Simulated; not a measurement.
**CH₄S (triplet): one geometry, many settings at distance C1–H5 along a hydrogen transfer = 1.601 Å**

Aim: run CH₄S (triplet) at one geometry under a spread of methods and options, and see what each costs and gives.

Method: the settings change from run to run; program: unnamed code, Gaussian basis.

5 further runs of the same task are left out: 1 for a mislabelled method, 2 that didn't finish, 2 set aside as unsound or not needed.

### 1 The system

The geometry derives from fragments relaxed apart (PBE0/def2-TZVP) and kept rigid, so it is no stationary point. A hydrogen atom is moved between rigid fragments.

6 atoms, charge 0, spin multiplicity 3.

Atoms are counted from 1 here; the program's logs count them from 0.

Bond lengths: C1–H2 1.090 Å, C1–H3 1.090 Å, C1–H4 1.090 Å, H5–S6 1.584 Å. Angles: H2–C1–H3 109.5°, H2–C1–H4 109.5°, H3–C1–H4 109.5°.

### 2 MP2 on ROHF/6-31G

The input, in.yaml:

```yaml
crystal:
  periodic: [false, false, false]
  atoms:
    - {symbol: C, position_ang: [-2.133608, 0.000000, 0.000000]}
    - {symbol: H, position_ang: [-2.496814, 1.027301, 0.000000]}
    - {symbol: H, position_ang: [-2.496814, -0.513650, 0.889668]}
    - {symbol: H, position_ang: [-2.496814, -0.513650, -0.889669]}
    - {symbol: H, position_ang: [-0.532608, 0.000000, 0.000000]}
    - {symbol: S, position_ang: [1.051392, 0.000000, 0.000000]}
basis:
  gaussian: {orbitals: 6-31G}
magnetization: {spin_polarized: false, initial_magnetization: 2}
correlation: {method: mp2, electrons: all}
accuracy: high
```

On the command line:

```
dft run in.yaml --threads 1 --pin off --events-out ev --progress --plain --max-ram 2393MiB
```

Output:

```text
Functional definition: HF
  name "HF"
  cite "Fock, Z. Phys. 61, 126 (1930) doi:10.1007/BF01340294"
  parent pbe
  exchange = exact_x
  correlation = 0
686 factors; integrals over basis functions are off by at most 3.7e-9 eV
mean field evaluation 1: about -11906.0088 eV, gradient 1.2e1 eV
mean field evaluation 2: about -11906.0067 eV, gradient 1.2e1 eV
mean field evaluation 4: about -11906.6092 eV, gradient 1.9e0 eV
mean field evaluation 8: about -11906.6389 eV, gradient 1.6e-2 eV
mean field evaluation 16: about -11902.4873 eV, gradient 2.6e1 eV
mean field evaluation 32: about -11906.6386 eV, gradient 3.2e-2 eV
mean field evaluation 64: about -11906.6386 eV, gradient 1.3e-8 eV
mean field evaluation 96: about -11906.2639 eV, gradient 3.5e0 eV
mean field -11906.63856127 eV, -437.5608965173 hartree, gradient 2.4e-8 eV, S^2 2.000000; 6 other end points of the search recorded, 0 dependent functions left out
mean field evaluation 128: about -11905.3345 eV, gradient 1.5e-1 eV
reference -11906.63856127 eV, -437.5608965173 hartree; 14, 12 occupied and 16, 18 virtual orbitals, 686 factors
second order -3.62177437 eV of doubles, -0.12862620 eV of singles
Total energy: -11910.38896185 eV, -437.6987211963 hartree
```

Wall time 1.6 s (1 thread of Arm Neoverse V2, shared host).

### 3 MP2 on ROHF/6-31G

in.yaml: that of step 2 with these lines changed.

```diff
@@ -12,3 +12,3 @@
 magnetization: {spin_polarized: false, initial_magnetization: 2}
-correlation: {method: mp2, electrons: all}
-accuracy: high
+correlation: {method: mp2, electrons: outside_noble_gas}
+output: {forces: true}
```

Launched as before.

Output, shortened:

```text
Functional definition: HF
  name "HF"
  cite "Fock, Z. Phys. 61, 126 (1930) doi:10.1007/BF01340294"
  parent pbe
[...]
395 factors; integrals over basis functions are off by at most 2.4e-4 eV
[...]
mean field -11906.63846397 eV, -437.5608929415 hartree, gradient 2.7e-6 eV, S^2 2.000000; 6 other end points of the search recorded, 0 dependent functions left out
[...]
6 core orbitals not correlated: weight in the atoms' cores, before any rotation towards them, 1.000 or more for the frozen orbitals, at most 0.000 for the correlated occupied ones
reference -11906.63846397 eV, -437.5608929415 hartree; 8, 6 occupied and 16, 18 virtual orbitals, 395 factors
second order -3.50732362 eV of doubles, -0.12838447 eV of singles
[...]
Total energy: -11910.27417206 eV, -437.6945027494 hartree
Atom 0 at    -2.133608     0.000000     0.000000 Å, force     0.299813    -0.023864    -0.000000 eV/Å
Atom 1 at    -2.496814     1.027301     0.000000 Å, force     0.579212     0.415966    -0.000000 eV/Å
Atom 2 at    -2.496814    -0.513650     0.889668 Å, force     0.581061    -0.197005     0.359792 eV/Å
Atom 3 at    -2.496814    -0.513650    -0.889669 Å, force     0.581061    -0.197005    -0.359792 eV/Å
Atom 4 at    -0.532608     0.000000     0.000000 Å, force    -2.110241     0.000001     0.000000 eV/Å
Atom 5 at     1.051392     0.000000     0.000000 Å, force     0.069092     0.001907    -0.000000 eV/Å
Dipole moment:    -0.451102    -0.000036    -0.000000 e Å
```

Run time: 0.9 s. Hardware: 1 thread of Arm Neoverse V2, shared host.

### 4 CCSDTQ on ROHF/STO-3G

in.yaml: that of step 3 with these lines changed.

```diff
@@ -10,5 +10,5 @@
 basis:
-  gaussian: {orbitals: 6-31G}
+  gaussian: {orbitals: STO-3G}
 magnetization: {spin_polarized: false, initial_magnetization: 2}
-correlation: {method: mp2, electrons: outside_noble_gas}
-output: {forces: true}
+correlation: {method: ccsdtq, electrons: outside_noble_gas, diis_vectors: 12}
+scf: {lower_state_search: off}
```

The command is unchanged.

Output, shortened:

```text
Functional definition: HF
  name "HF"
  cite "Fock, Z. Phys. 61, 126 (1930) doi:10.1007/BF01340294"
  parent pbe
[...]
286 factors; integrals over basis functions are off by at most 7.6e-8 eV
[...]
mean field -11775.74649088 eV, -432.7507016521 hartree, gradient 2.3e-6 eV, S^2 2.000000; 0 other end points of the search recorded, 0 dependent functions left out
6 core orbitals not correlated: weight in the atoms' cores, before any rotation towards them, 1.000 or more for the frozen orbitals, at most 0.000 for the correlated occupied ones
reference -11775.74649088 eV, -432.7507016521 hartree; 8, 6 occupied and 4, 6 virtual orbitals, 286 factors
second order -1.86648214 eV of doubles, -0.16885005 eV of singles
cycle   1  -2.60663334 eV  change   -5.6e-1 eV  update   7.0e-2
[...]
cycle  16  -3.00736727 eV  change   -5.8e-8 eV  update   1.3e-6
Total energy: -11778.75385815 eV, -432.8612203609 hartree
Checks for a lower state left out: stability, starts, cluster_reference, orbital_swaps, neighbouring_geometries, increment
```

It took 36 s on 1 thread of Arm Neoverse V2, shared host; peak memory 0.55 GiB.

From the report: correlation -3.0074 eV; T1 0.030; largest double amplitude 0.15.

### 5 CCSDT(Q) on UHF/6-31G

in.yaml: that of step 4 with these lines changed.

```diff
@@ -10,5 +10,5 @@
 basis:
-  gaussian: {orbitals: STO-3G}
-magnetization: {spin_polarized: false, initial_magnetization: 2}
-correlation: {method: ccsdtq, electrons: outside_noble_gas, diis_vectors: 12}
-scf: {lower_state_search: off}
+  gaussian: {orbitals: 6-31G}
+magnetization: {spin_polarized: true, initial_magnetization: 2}
+correlation: {method: ccsdt_q, electrons: outside_noble_gas}
+output: {forces: true}
```

Same command.

Output, shortened:

```text
Functional definition: HF
  name "HF"
  cite "Fock, Z. Phys. 61, 126 (1930) doi:10.1007/BF01340294"
  parent pbe
[...]
660 factors; integrals over basis functions are off by at most 6.7e-8 eV
[...]
mean field -11906.98771869 eV, -437.5737278156 hartree, gradient 1.7e-6 eV, S^2 2.072967; 8 other end points of the search recorded, 0 dependent functions left out
determinant -11906.98771869 eV, -437.5737278156 hartree, with singles and doubles -11911.11734698 eV, -437.7254888560 hartree
determinant -11905.33447079 eV, -437.5129720762 hartree, with singles and doubles -11909.49612094 eV, -437.6659098983 hartree
6 core orbitals not correlated: weight in the atoms' cores, before any rotation towards them, 1.000 or more for the frozen orbitals, at most 0.000 for the correlated occupied ones
reference -11906.98771869 eV, -437.5737278156 hartree; 8, 6 occupied and 16, 18 virtual orbitals, 660 factors
second order -3.28337997 eV of doubles, -0.00000000 eV of singles
cycle   1  -3.80344765 eV  change   -5.2e-1 eV  update   6.6e-2
[...]
cycle   4  -4.21192960 eV  change  -5.3e-10 eV  update  9.0e-10
perturbative correction -0.00367731 eV, -0.0001351388 hartree
[...]
Total energy: -11911.20332560 eV, -437.7286485121 hartree
Atom 0 at    -2.133608     0.000000     0.000000 Å, force    -0.155957    -0.023425    -0.000000 eV/Å
Atom 1 at    -2.496814     1.027301     0.000000 Å, force     0.512535     0.593886     0.000000 eV/Å
Atom 2 at    -2.496814    -0.513650     0.889668 Å, force     0.514136    -0.286195     0.513789 eV/Å
Atom 3 at    -2.496814    -0.513650    -0.889669 Å, force     0.514136    -0.286195    -0.513789 eV/Å
Atom 4 at    -0.532608     0.000000     0.000000 Å, force    -1.508485    -0.000011    -0.000000 eV/Å
Atom 5 at     1.051392     0.000000     0.000000 Å, force     0.123636     0.001941     0.000000 eV/Å
Dipole moment:    -0.440358    -0.000020    -0.000000 e Å
```

Wall time 65 s (1 thread of Arm Neoverse V2, shared host); peak memory 0.8 GiB.

From the report: ⟨S²⟩ of the determinant 2.073 (pure triplet: 2.00); correlation -4.2156 eV; T1 0.016; largest double amplitude 0.09.

### 6 The runs in one table

| level | correlated | functions | energy (eV) | time |
| --- | --- | --- | --- | --- |
| MP2 on ROHF/6-31G | all | 30 | -11910.3890 | 1.6 s |
| MP2 on ROHF/6-31G | outside noble gas | 30 | -11910.2742 | 0.9 s |
| CCSDTQ on ROHF/STO-3G | outside noble gas | 18 | -11778.7539 | 36 s |
| CCSDT(Q) on UHF/6-31G | outside noble gas | 30 | -11911.2033 | 65 s |

### 7 Summary of results

| quantity | value |
| --- | --- |
| runs | 4 |
| quickest | MP2 on ROHF/6-31G, 0.9 s |
| slowest | CCSDT(Q) on UHF/6-31G, 65 s |

In words: Total energies in different bases, with other cores or another treatment of relativity can't be set against each other. CCSDT(Q) on UHF/6-31G took 72 times as long as MP2 on ROHF/6-31G; the jobs differ in more than the method.
